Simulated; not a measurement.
TiPbO₃ in space group P4mm (No. 99; Ti on 1b, Pb on 1a, O on 2c, O on 1b), LDA (plane waves, PAW), all energies at zero smearing, with the estimated change up to a 700 eV cutoff added, with one set of potentials and settings (totals compare only within such a set). Cell of 5 atoms (1 Ti, 1 Pb, 3 O): -15724.664 eV.

| element | reference phase | E (eV/atom) |
|---|---|---|
| Ti | P6/mmm, 3 atoms in the cell | -2450.3338 |
| Pb | Fm-3m, 1 atoms in the cell | -11604.1474 |
| O | C2/m, 4 atoms in the cell, spin-polarised | -552.6597 |

Formation energy per atom, worked out: (-15724.664 − 1×(-2450.3338) − 1×(-11604.1474) − 3×(-552.6597))/5 = -2.441 eV/atom (-235 kJ per mol of atoms), at 0 K, without zero-point energy or fitted corrections.

Measured, for comparison: ΔH_f (eV/atom) -2.48 [room temperature; 298 K; as given in arXiv:1811.08952] against -2.44. The calculation is for a static lattice.

The LDA relaxation kept the symmetry of its start. The run is not spin-polarised. The references are the lowest solids computed at this level, not always the standard phases (solids in place of the gases). Spin–orbit coupling is left out wherever it is not named.

Potentials: the earlier of the program's two PAW sets. The files were generated under PBE; for other functionals the program regenerates the frozen cores, and for LDA and PBEsol the local potential too.
